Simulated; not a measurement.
# CN (quartet): from Hartree-Fock to the top rungs at distance N1–C2 = 1.062 Å, cc-pVDZ, part 2 of 2

Gaussian basis; cc-pVDZ, core rule «outside noble gas», up to 2 orbitals frozen. Earlier steps stand in the parts before.

## (8) CCSDT(Q) on UHF

Input file in.yaml:

```yaml
crystal:
  periodic: [false, false, false]
  atoms:
    - {symbol: N, position_ang: [0.000000, 0.000000, 0.000000]}
    - {symbol: C, position_ang: [0.000000, 0.000000, 1.062000]}
basis:
  gaussian: {orbitals: cc-pVDZ}
magnetization: {spin_polarized: true, initial_magnetization: 3}
correlation: {method: ccsdt_q, electrons: outside_noble_gas}
```

Launch:

```sh
$ dft run in.yaml --threads 1 --pin off --events-out ev --progress --plain --max-ram 2393MiB
```

Log:

```text
Functional definition: HF
  name "HF"
  cite "Fock, Z. Phys. 61, 126 (1930) doi:10.1007/BF01340294"
  parent pbe
  exchange = exact_x
  correlation = 0
488 factors; integrals over basis functions are off by at most 2.4e-7 eV
mean field evaluation 1: about -2499.2581 eV, gradient 9.7e0 eV
mean field evaluation 2: about -2499.2619 eV, gradient 9.7e0 eV
mean field evaluation 4: about -2500.3515 eV, gradient 3.3e0 eV
mean field evaluation 8: about -2500.7770 eV, gradient 2.0e-1 eV
mean field evaluation 16: about -2500.7815 eV, gradient 1.0e0 eV
mean field evaluation 32: about -2500.7879 eV, gradient 3.2e-2 eV
mean field evaluation 64: about -2501.8439 eV, gradient 3.5e-6 eV
mean field evaluation 96: about -2501.8372 eV, gradient 8.4e-1 eV
mean field evaluation 128: about -2501.2055 eV, gradient 1.1e1 eV
mean field evaluation 160: about -2500.7042 eV, gradient 3.6e0 eV
mean field evaluation 192: about -2501.8439 eV, gradient 1.2e-3 eV
mean field evaluation 224: about -2498.3128 eV, gradient 2.2e0 eV
mean field evaluation 256: about -2497.6042 eV, gradient 7.7e0 eV
mean field evaluation 288: about -2501.8439 eV, gradient 3.8e-2 eV
mean field evaluation 320: about -2500.6793 eV, gradient 2.6e-1 eV
mean field evaluation 352: about -2499.0932 eV, gradient 3.5e-4 eV
mean field evaluation 384: about -2497.6582 eV, gradient 5.5e-2 eV
mean field evaluation 416: about -2496.7199 eV, gradient 5.5e-4 eV
mean field evaluation 448: about -2500.2357 eV, gradient 1.0e1 eV
mean field evaluation 480: about -2499.5085 eV, gradient 3.3e0 eV
mean field evaluation 512: about -2499.0932 eV, gradient 4.1e-2 eV
mean field evaluation 544: about -2501.8439 eV, gradient 6.2e-4 eV
mean field evaluation 576: about -2500.7780 eV, gradient 1.8e-2 eV
mean field evaluation 608: about -2497.4584 eV, gradient 7.1e0 eV
mean field -2501.84389322 eV, -91.9410672651 hartree, gradient 2.4e-6 eV, S^2 3.784854; 15 other end points of the search recorded, 0 dependent functions left out
determinant -2501.84389322 eV, -91.9410672651 hartree, with singles and doubles -2507.20513467 eV, -92.1380892543 hartree
determinant -2500.77800241 eV, -91.9018965005 hartree, with singles and doubles -2506.14594847 eV, -92.0991648794 hartree
determinant -2500.68223140 eV, -91.8983769806 hartree, with singles and doubles -2506.22243050 eV, -92.1019755423 hartree
determinant -2499.09319359 eV, -91.8399809181 hartree, with singles and doubles -2504.09598188 eV, -92.0238299968 hartree
2 core orbitals not correlated: weight in the atoms' cores, before any rotation towards them, 1.000 or more for the frozen orbitals, at most 0.000 for the correlated occupied ones
reference -2501.84389322 eV, -91.9410672651 hartree; 6, 3 occupied and 20, 23 virtual orbitals, 488 factors
second order -4.55080932 eV of doubles, -0.00000000 eV of singles
cycle   1  -4.99157680 eV  change   -4.4e-1 eV  update   6.3e-2
cycle   2  -5.30777279 eV  change   -3.2e-1 eV  update   3.6e-2
cycle   3  -5.42487991 eV  change   -1.2e-1 eV  update   3.1e-2
cycle   4  -5.45317177 eV  change   -2.8e-2 eV  update   2.4e-2
cycle   5  -5.49845190 eV  change   -4.5e-2 eV  update   2.1e-2
cycle   6  -5.56043131 eV  change   -6.2e-2 eV  update   1.9e-2
cycle   7  -5.63355514 eV  change   -7.3e-2 eV  update   1.8e-2
cycle   8  -5.77099560 eV  change   -1.4e-1 eV  update   1.6e-2
cycle   9  -5.91458145 eV  change   -1.4e-1 eV  update   1.2e-2
cycle  10  -5.96724277 eV  change   -5.3e-2 eV  update   5.8e-3
cycle  11  -5.95626302 eV  change    1.1e-2 eV  update   2.8e-3
cycle  12  -5.98280427 eV  change   -2.7e-2 eV  update   1.8e-3
cycle  13  -5.96029559 eV  change    2.3e-2 eV  update   9.7e-4
cycle  14  -5.97632711 eV  change   -1.6e-2 eV  update   8.7e-4
cycle  15  -5.96987062 eV  change    6.5e-3 eV  update   3.2e-4
cycle  16  -5.97322142 eV  change   -3.4e-3 eV  update   1.9e-4
cycle  17  -5.97222259 eV  change    1.0e-3 eV  update   8.5e-5
cycle  18  -5.97211768 eV  change    1.0e-4 eV  update   2.4e-5
cycle  19  -5.97210499 eV  change    1.3e-5 eV  update   1.1e-5
cycle  20  -5.97209747 eV  change    7.5e-6 eV  update   5.6e-6
cycle  21  -5.97210140 eV  change   -3.9e-6 eV  update   2.7e-6
cycle  22  -5.97210399 eV  change   -2.6e-6 eV  update   1.4e-6
cycle  23  -5.97210560 eV  change   -1.6e-6 eV  update   7.7e-7
cycle  24  -5.97210593 eV  change   -3.3e-7 eV  update   4.5e-7
cycle  25  -5.97210649 eV  change   -5.5e-7 eV  update   2.6e-7
cycle  26  -5.97210620 eV  change    2.9e-7 eV  update   1.7e-7
cycle  27  -5.97210610 eV  change    9.9e-8 eV  update   1.1e-7
perturbative correction -0.08406544 eV, -0.0030893480 hartree
WARN: these amplitudes may be one of several solutions (largest doubles amplitude 0.89, level shift 0.00 eV)
Total energy: -2507.90006476 eV, -92.1636274642 hartree
```

Run time: 12 s. Hardware: 1 thread of Intel Xeon Platinum 8375C at 2.90GHz, shared host.

From the report: ⟨S²⟩ of the determinant 3.785 (pure quartet: 3.75); correlation -6.0562 eV; T1 0.035; largest double amplitude 0.89. The report flags that the cluster equations may have other roots.

## (9) CASSCF and MRCISD+Q, 5 electrons in 5 orbitals

Input file in.yaml:

```yaml
crystal:
  periodic: [false, false, false]
  atoms:
    - {symbol: N, position_ang: [0.000000, 0.000000, 0.000000]}
    - {symbol: C, position_ang: [0.000000, 0.000000, 1.062000]}
basis:
  gaussian: {orbitals: cc-pVDZ}
magnetization: {spin_polarized: false, initial_magnetization: 3}
correlation: {method: fic_mrcisd_q, electrons: outside_noble_gas, active_space: {window: {electrons: 5, orbitals: 5}}}
```

The command is unchanged.

Log:

```text
Functional definition: HF
  name "HF"
  cite "Fock, Z. Phys. 61, 126 (1930) doi:10.1007/BF01340294"
  parent pbe
  exchange = exact_x
  correlation = 0
271 factors; integrals over basis functions are off by at most 7.1e-4 eV
mean field evaluation 1: about -2499.1620 eV, gradient 1.1e1 eV
mean field evaluation 2: about -2499.1655 eV, gradient 1.1e1 eV
mean field evaluation 4: about -2500.4137 eV, gradient 3.7e0 eV
mean field evaluation 8: about -2500.6205 eV, gradient 1.6e-1 eV
mean field evaluation 16: about -2501.4358 eV, gradient 1.6e0 eV
mean field evaluation 32: about -2500.6211 eV, gradient 2.4e-6 eV
mean field evaluation 64: about -2501.6391 eV, gradient 2.1e-1 eV
mean field evaluation 96: about -2500.1995 eV, gradient 3.2e0 eV
mean field evaluation 128: about -2500.3851 eV, gradient 2.0e0 eV
mean field evaluation 160: about -2501.6310 eV, gradient 5.0e-1 eV
mean field -2501.63856498 eV, -91.9335215914 hartree, gradient 1.8e-6 eV, S^2 3.750000; 11 other end points of the search recorded, 0 dependent functions left out
reference -2501.63856498 eV, -91.9335215914 hartree; 8, 5 occupied and 20, 23 virtual orbitals, 271 factors
state -2502.86568566 eV, -91.9786174447 hartree
contracted CI cycle   1: correlation 0.00000000 eV, 0.0000000000 hartree, residual 2.10e1 eV
contracted CI cycle   2: correlation -4.51445527 eV, -0.1659031710 hartree, residual 2.73e0 eV
contracted CI cycle   3: correlation -4.62219736 eV, -0.1698626199 hartree, residual 7.59e-1 eV
contracted CI cycle   4: correlation -4.63388482 eV, -0.1702921260 hartree, residual 3.35e-1 eV
contracted CI cycle   5: correlation -4.63761897 eV, -0.1704293538 hartree, residual 2.21e-1 eV
contracted CI cycle   6: correlation -4.63856802 eV, -0.1704642305 hartree, residual 6.94e-2 eV
contracted CI cycle   7: correlation -4.63865051 eV, -0.1704672620 hartree, residual 1.81e-2 eV
contracted CI cycle   8: correlation -4.63865572 eV, -0.1704674535 hartree, residual 4.68e-3 eV
contracted CI cycle   9: correlation -4.63865605 eV, -0.1704674657 hartree, residual 1.25e-3 eV
contracted CI cycle  10: correlation -4.63865608 eV, -0.1704674666 hartree, residual 3.18e-4 eV
state -2502.86568566 eV, -91.9786174447 hartree; corrected -2507.79490519 eV, -92.1597629214 hartree
Total energy: -2507.79490519 eV, -92.1597629214 hartree
```

Run time: 1.6 s. Hardware: 1 thread of Intel Xeon Platinum 8375C at 2.90GHz, shared host.

From the report: 9 determinants; active occupations 1.46, 1.46, 1.00, 0.54, 0.54.

## (10) CASSCF and NEVPT2, 5 electrons in 5 orbitals

Changes to in.yaml since step 9:

```diff
@@ -8,2 +8,2 @@
 magnetization: {spin_polarized: false, initial_magnetization: 3}
-correlation: {method: fic_mrcisd_q, electrons: outside_noble_gas, active_space: {window: {electrons: 5, orbitals: 5}}}
+correlation: {method: sc_nevpt2, electrons: outside_noble_gas, active_space: {window: {electrons: 5, orbitals: 5}}}
```

Same command.

Log:

```text
Functional definition: HF
  name "HF"
  cite "Fock, Z. Phys. 61, 126 (1930) doi:10.1007/BF01340294"
  parent pbe
  exchange = exact_x
  correlation = 0
271 factors; integrals over basis functions are off by at most 7.1e-4 eV
mean field evaluation 1: about -2499.1620 eV, gradient 1.1e1 eV
mean field evaluation 2: about -2499.1655 eV, gradient 1.1e1 eV
mean field evaluation 4: about -2500.4137 eV, gradient 3.7e0 eV
mean field evaluation 8: about -2500.6205 eV, gradient 1.6e-1 eV
mean field evaluation 16: about -2501.4358 eV, gradient 1.6e0 eV
mean field evaluation 32: about -2500.6211 eV, gradient 2.4e-6 eV
mean field evaluation 64: about -2501.6391 eV, gradient 2.1e-1 eV
mean field evaluation 96: about -2500.1995 eV, gradient 3.2e0 eV
mean field evaluation 128: about -2500.3851 eV, gradient 2.0e0 eV
mean field evaluation 160: about -2501.6310 eV, gradient 5.0e-1 eV
mean field -2501.63856498 eV, -91.9335215914 hartree, gradient 1.8e-6 eV, S^2 3.750000; 11 other end points of the search recorded, 0 dependent functions left out
reference -2501.63856498 eV, -91.9335215914 hartree; 8, 5 occupied and 20, 23 virtual orbitals, 271 factors
state -2502.86568566 eV, -91.9786174447 hartree
state -2502.86568566 eV, -91.9786174447 hartree; corrected -2507.13168338 eV, -92.1353899695 hartree
Total energy: -2507.13168338 eV, -92.1353899695 hartree
```

Run time: 1.4 s. Hardware: 1 thread of Intel Xeon Platinum 8375C at 2.90GHz, shared host.

From the report: 9 determinants; active occupations 1.46, 1.46, 1.00, 0.54, 0.54.

## (11) CASSCF and MRCISD+Q, 9 electrons in 8 orbitals

Input file in.yaml:

```yaml
crystal:
  periodic: [false, false, false]
  atoms:
    - {symbol: N, position_ang: [0.000000, 0.000000, 0.000000]}
    - {symbol: C, position_ang: [0.000000, 0.000000, 1.062000]}
basis:
  gaussian: {orbitals: cc-pVDZ}
magnetization: {spin_polarized: false, initial_magnetization: 3}
correlation: {method: fic_mrcisd_q, electrons: outside_noble_gas, active_space: {window: {electrons: 9, orbitals: 8}, shells: [{species: C, l: s, shell: 2}, {species: C, l: p, shell: 2}, {species: "N", l: s, shell: 2}, {species: "N", l: p, shell: 2}]}}
```

Same command.

Log:

```text
Functional definition: HF
  name "HF"
  cite "Fock, Z. Phys. 61, 126 (1930) doi:10.1007/BF01340294"
  parent pbe
  exchange = exact_x
  correlation = 0
488 factors; integrals over basis functions are off by at most 2.4e-7 eV
mean field evaluation 1: about -2499.1620 eV, gradient 1.1e1 eV
mean field evaluation 2: about -2499.1656 eV, gradient 1.1e1 eV
mean field evaluation 4: about -2500.4137 eV, gradient 3.7e0 eV
mean field evaluation 8: about -2500.6206 eV, gradient 1.6e-1 eV
mean field evaluation 16: about -2501.4359 eV, gradient 1.6e0 eV
mean field evaluation 32: about -2500.6211 eV, gradient 2.4e-6 eV
mean field evaluation 64: about -2501.6391 eV, gradient 2.1e-1 eV
mean field evaluation 96: about -2500.1996 eV, gradient 3.2e0 eV
mean field evaluation 128: about -2497.6903 eV, gradient 6.7e0 eV
mean field evaluation 160: about -2501.6092 eV, gradient 1.6e0 eV
mean field -2501.63859863 eV, -91.9335228280 hartree, gradient 2.4e-6 eV, S^2 3.750000; 11 other end points of the search recorded, 0 dependent functions left out
reference -2501.63859863 eV, -91.9335228280 hartree; 8, 5 occupied and 20, 23 virtual orbitals, 488 factors
state -2503.72539023 eV, -92.0102110049 hartree
contracted CI cycle   1: correlation 0.00000000 eV, 0.0000000000 hartree, residual 1.93e1 eV
contracted CI cycle   2: correlation -3.80832213 eV, -0.1399532569 hartree, residual 3.15e0 eV
contracted CI cycle   3: correlation -3.91403868 eV, -0.1438382684 hartree, residual 5.99e-1 eV
contracted CI cycle   4: correlation -3.91866739 eV, -0.1440083704 hartree, residual 1.46e-1 eV
contracted CI cycle   5: correlation -3.91894365 eV, -0.1440185227 hartree, residual 3.34e-2 eV
contracted CI cycle   6: correlation -3.91895687 eV, -0.1440190085 hartree, residual 7.20e-3 eV
contracted CI cycle   7: correlation -3.91895748 eV, -0.1440190311 hartree, residual 1.47e-3 eV
contracted CI cycle   8: correlation -3.91895751 eV, -0.1440190321 hartree, residual 3.15e-4 eV
state -2503.72539023 eV, -92.0102110049 hartree; corrected -2507.83163299 eV, -92.1611126429 hartree
Total energy: -2507.83163299 eV, -92.1611126429 hartree
Checks for a lower state left out: starts, orbital_swaps
```

Wall time 3.9 s (1 thread of Intel Xeon Platinum 8375C at 2.90GHz, shared host).

From the report: 384 determinants; active occupations 1.99, 1.98, 1.47, 1.47, 1.01, 0.54, 0.54, 0.01.

## (12) CASSCF and MRCISD+Q(relaxed), 9 electrons in 8 orbitals

Input file in.yaml:

```yaml
crystal:
  periodic: [false, false, false]
  atoms:
    - {symbol: N, position_ang: [0.000000, 0.000000, 0.000000]}
    - {symbol: C, position_ang: [0.000000, 0.000000, 1.062000]}
basis:
  gaussian: {orbitals: cc-pVDZ}
magnetization: {spin_polarized: false, initial_magnetization: 3}
correlation: {method: fic_mrcisd_q_relaxed, electrons: outside_noble_gas, active_space: {window: {electrons: 9, orbitals: 8}, shells: [{species: C, l: s, shell: 2}, {species: C, l: p, shell: 2}, {species: "N", l: s, shell: 2}, {species: "N", l: p, shell: 2}]}}
```

The command is unchanged.

Log:

```text
Functional definition: HF
  name "HF"
  cite "Fock, Z. Phys. 61, 126 (1930) doi:10.1007/BF01340294"
  parent pbe
  exchange = exact_x
  correlation = 0
488 factors; integrals over basis functions are off by at most 2.4e-7 eV
mean field evaluation 1: about -2499.1620 eV, gradient 1.1e1 eV
mean field evaluation 2: about -2499.1656 eV, gradient 1.1e1 eV
mean field evaluation 4: about -2500.4137 eV, gradient 3.7e0 eV
mean field evaluation 8: about -2500.6206 eV, gradient 1.6e-1 eV
mean field evaluation 16: about -2501.4359 eV, gradient 1.6e0 eV
mean field evaluation 32: about -2500.6211 eV, gradient 2.4e-6 eV
mean field evaluation 64: about -2501.6391 eV, gradient 2.1e-1 eV
mean field evaluation 96: about -2500.1996 eV, gradient 3.2e0 eV
mean field evaluation 128: about -2497.6903 eV, gradient 6.7e0 eV
mean field evaluation 160: about -2501.6092 eV, gradient 1.6e0 eV
mean field -2501.63859863 eV, -91.9335228280 hartree, gradient 2.4e-6 eV, S^2 3.750000; 11 other end points of the search recorded, 0 dependent functions left out
reference -2501.63859863 eV, -91.9335228280 hartree; 8, 5 occupied and 20, 23 virtual orbitals, 488 factors
state -2503.72539023 eV, -92.0102110049 hartree
contracted CI cycle   1: correlation 0.00000000 eV, 0.0000000000 hartree, residual 1.93e1 eV
contracted CI cycle   2: correlation -3.80832213 eV, -0.1399532569 hartree, residual 3.42e0 eV
contracted CI cycle   3: correlation -3.93250804 eV, -0.1445170050 hartree, residual 1.19e0 eV
contracted CI cycle   4: correlation -3.94940188 eV, -0.1451378422 hartree, residual 3.87e-1 eV
contracted CI cycle   5: correlation -3.95220173 eV, -0.1452407347 hartree, residual 2.19e-1 eV
contracted CI cycle   6: correlation -3.95320958 eV, -0.1452777725 hartree, residual 1.51e-1 eV
contracted CI cycle   7: correlation -3.95361431 eV, -0.1452926459 hartree, residual 8.46e-2 eV
contracted CI cycle   8: correlation -3.95371617 eV, -0.1452963892 hartree, residual 2.99e-2 eV
contracted CI cycle   9: correlation -3.95372690 eV, -0.1452967835 hartree, residual 1.04e-2 eV
contracted CI cycle  10: correlation -3.95372819 eV, -0.1452968310 hartree, residual 3.52e-3 eV
contracted CI cycle  11: correlation -3.95372836 eV, -0.1452968371 hartree, residual 1.40e-3 eV
state -2503.72539023 eV, -92.0102110049 hartree; corrected -2507.87246284 eV, -92.1626131122 hartree
Total energy: -2507.87246284 eV, -92.1626131122 hartree
Checks for a lower state left out: starts, orbital_swaps
```

Run time: 3.4 s. Hardware: 1 thread of Intel Xeon Platinum 8375C at 2.90GHz, shared host.

From the report: 384 determinants; active occupations 1.99, 1.98, 1.47, 1.47, 1.01, 0.54, 0.54, 0.01.

## (13) CASSCF and NEVPT2, 9 electrons in 8 orbitals

Input file in.yaml:

```yaml
crystal:
  periodic: [false, false, false]
  atoms:
    - {symbol: N, position_ang: [0.000000, 0.000000, 0.000000]}
    - {symbol: C, position_ang: [0.000000, 0.000000, 1.062000]}
basis:
  gaussian: {orbitals: cc-pVDZ}
magnetization: {spin_polarized: false, initial_magnetization: 3}
correlation: {method: sc_nevpt2, electrons: outside_noble_gas, active_space: {window: {electrons: 9, orbitals: 8}, shells: [{species: C, l: s, shell: 2}, {species: C, l: p, shell: 2}, {species: "N", l: s, shell: 2}, {species: "N", l: p, shell: 2}]}}
```

Launched as before.

Log:

```text
Functional definition: HF
  name "HF"
  cite "Fock, Z. Phys. 61, 126 (1930) doi:10.1007/BF01340294"
  parent pbe
  exchange = exact_x
  correlation = 0
488 factors; integrals over basis functions are off by at most 2.4e-7 eV
mean field evaluation 1: about -2499.1620 eV, gradient 1.1e1 eV
mean field evaluation 2: about -2499.1656 eV, gradient 1.1e1 eV
mean field evaluation 4: about -2500.4137 eV, gradient 3.7e0 eV
mean field evaluation 8: about -2500.6206 eV, gradient 1.6e-1 eV
mean field evaluation 16: about -2501.4359 eV, gradient 1.6e0 eV
mean field evaluation 32: about -2500.6211 eV, gradient 2.4e-6 eV
mean field evaluation 64: about -2501.6391 eV, gradient 2.1e-1 eV
mean field evaluation 96: about -2500.1996 eV, gradient 3.2e0 eV
mean field evaluation 128: about -2497.6903 eV, gradient 6.7e0 eV
mean field evaluation 160: about -2501.6092 eV, gradient 1.6e0 eV
mean field -2501.63859863 eV, -91.9335228280 hartree, gradient 2.4e-6 eV, S^2 3.750000; 11 other end points of the search recorded, 0 dependent functions left out
reference -2501.63859863 eV, -91.9335228280 hartree; 8, 5 occupied and 20, 23 virtual orbitals, 488 factors
state -2503.72539023 eV, -92.0102110049 hartree
state -2503.72539023 eV, -92.0102110049 hartree; corrected -2507.04683066 eV, -92.1322716895 hartree
Total energy: -2507.04683066 eV, -92.1322716895 hartree
Checks for a lower state left out: starts, orbital_swaps
```

Wall time 2.9 s (1 thread of Intel Xeon Platinum 8375C at 2.90GHz, shared host).

From the report: 384 determinants; active occupations 1.99, 1.98, 1.47, 1.47, 1.01, 0.54, 0.54, 0.01.

## (14) How many determinants matter

Natural occupations of the CASSCF valence state about the gap (report; correlated orbitals 1 to 8): 1.994, 1.984, 1.466, 1.466, 1.005, 0.536, 0.536, 0.012. The count of effectively unpaired electrons, Σ n²(2 − n)², is 3.46; a single determinant of this spin has 3.

## (15) All levels against the top one

No level here is safe as a reference; RCCSDT(Q) serves as a yardstick only. Rows without a time come out of other runs: HF, MP2 and CCSD of CCSD(T), CCSDT of CCSDT(Q), CASSCF and MRCISD of the multireference runs.

Differences are taken before rounding.

| method | energy from the lowest RHF (kJ/mol) | from RCCSDT(Q) (kJ/mol) | time |
| --- | --- | --- | --- |
| RHF | 0.0 | +604.0 |  |
| UHF | -19.8 | +584.2 |  |
| RMP2 | -461.7 | +142.2 |  |
| UMP2 | -458.9 | +145.1 |  |
| CISD | -518.3 | +85.7 | 2.8 s |
| RCCSD | -540.5 | +63.5 |  |
| UCCSD | -540.0 | +64.0 |  |
| RCCSD(T) | -564.1 | +39.9 | 1.6 s |
| UCCSD(T) | -562.8 | +41.2 | 1.6 s |
| BCCD(T) | -562.7 | +41.3 | 2 s |
| RCCSDT | -596.5 | +7.5 |  |
| UCCSDT | -596.0 | +7.9 |  |
| RCCSDT(Q) | -604.0 | 0 | 11 s |
| UCCSDT(Q) | -604.1 | -0.2 | 12 s |
| CASSCF pair | -118.4 | +485.6 |  |
| NEVPT2 pair | -530.0 | +74.0 | 1.4 s |
| MRCISD pair | -566.0 | +38.0 |  |
| MRCISD+Q pair | -594.0 | +10.0 | 1.6 s |
| CASSCF valence | -201.3 | +402.6 |  |
| NEVPT2 valence | -521.8 | +82.2 | 2.9 s |
| MRCISD valence | -579.5 | +24.5 |  |
| MRCISD+Q valence | -597.5 | +6.4 | 3.9 s |
| MRCISD+Q(relaxed) valence | -601.5 | +2.5 | 3.4 s |

Among the levels timed on like hardware and quicker than the yardstick, those that no quicker one beats, quickest first: NEVPT2 pair (1.4 s, +74.0 kJ/mol); MRCISD+Q pair (1.6 s, +10.0 kJ/mol); MRCISD+Q(relaxed) valence (3.4 s, +2.5 kJ/mol).

The program flags RCCSDT(Q), UCCSDT(Q) as in doubt (see the logs), so the zero of the table is itself unsure.

## (16) What came out

The summary covers parts 1 to 2.

```
                      quantity          value
RCCSDT(Q) below the RHF energy     -6.2598 eV
           RMP2 from RCCSDT(Q)  +142.2 kJ/mol
           UMP2 from RCCSDT(Q)  +145.1 kJ/mol
          RCCSD from RCCSDT(Q)   +63.5 kJ/mol
       RCCSD(T) from RCCSDT(Q)   +39.9 kJ/mol
       UCCSD(T) from RCCSDT(Q)   +41.2 kJ/mol
      UCCSDT(Q) from RCCSDT(Q)    -0.2 kJ/mol
    NEVPT2 pair from RCCSDT(Q)   +74.0 kJ/mol
  MRCISD+Q pair from RCCSDT(Q)   +10.0 kJ/mol
 NEVPT2 valence from RCCSDT(Q)   +82.2 kJ/mol
                 T1 diagnostic          0.033
effectively unpaired electrons           3.46
```

**Reading.** RCCSD(T) misses by +39.9 kJ/mol, 6.6 % of the correlation energy. 
